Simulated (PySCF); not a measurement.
## Computed and published core binding energies of `Oc1ccccc1`

What was measured (core binding energies): C 1s of C5 290.20 eV [1]; C 1s of C3/C7 290.20 eV [1]; C 1s of C4/C6 290.60 eV [1]; C 1s of C2 292.00 eV [1]; C 1s of C2 292.02 eV [2]; O 1s of O1 539.20 eV [2]. Sources and the comparison follow the method.

Compound: C6H6O.
Atom-mapped SMILES: `[OH:1][c:2]1[cH:3][cH:4][cH:5][cH:6][cH:7]1`

Method: delta-SCF UKS SCAN, pcX-3 on the ionised atom, pcseg-2 elsewhere, spin-free X2C in PySCF 2.14.0. These are vertical core ionisation energies against the vacuum level, from separate self-consistent calculations with and without the core hole.

| atom | environment | level | this calculation (eV) | reference (eV) | difference (eV) | source |
| --- | --- | --- | --- | --- | --- | --- |
| C5 | aromatic CH carbon | C 1s | 289.86 | 290.20 | -0.34 | [1] |
| C3/C7 | aromatic CH carbon | C 1s | 289.94 | 290.20 | -0.26 | [1] |
| C4/C6 | aromatic CH carbon | C 1s | 290.15 | 290.60 | -0.45 | [1] |
| C2 | aromatic carbon bearing oxygen | C 1s | 291.87 | 292.00 | -0.13 | [1] |
| C2 | aromatic carbon bearing oxygen | C 1s | 291.87 | 292.02 | -0.15 | [2] |
| O1 | phenol-type oxygen | O 1s | 539.25 | 539.20 | +0.05 | [2] |

[1] measured, gas; Chong, Molecules 2021, 26, 1947 (electron spectra of vapor-phase indole and four azaindoles)
[2] measured, gas; Abu-samha, Wang, Carroll, Saethre, Boerve, Phys. Chem. Chem. Phys. 2026 (oxygen 1s photoelectron spectroscopy of gaseous alcohols) Note: vertical.

How well does this level of theory reproduce the measurements here?

Over the 6 different measured values (5 distinct lines) the mean signed difference is -0.21 eV, the mean unsigned one 0.23 eV and the largest 0.45 eV. The calculation is vertical and has no vibrational structure, and measured positions depend on the energy calibration.

Lowest listed C 1s: C5, bonded to 2 C (aromatic in the SMILES) and H. Highest, 2.01 eV above it: C2, bonded to O and 2 C (aromatic in the SMILES).

One atom of each set of topologically equivalent atoms was ionised and stands for the set; in this conformer not all members are related by symmetry, and their own values weren't computed. The unrestricted hole states depart most from a pure doublet (⟨S²⟩ = 0.75; over 0.85 named) for C 1s of C2 (0.86), which makes this value less certain. One conformer (not necessarily the lowest) at the PBE0-D3(BJ)/def2-TZVP geometry, without solvent, vibrations or thermal averaging.

Hardware: 2 threads of an Intel Xeon at 2.50 GHz, no GPU, shared host. Cost: 4.2 min wall, 8.7 min CPU, 1.9 GiB resident at most.

Shape of the structure used: `[OH:1][c:2]1[cH:3][cH:4][cH:5][cH:6][cH:7]1`: H–O1–C2–C3 180°.
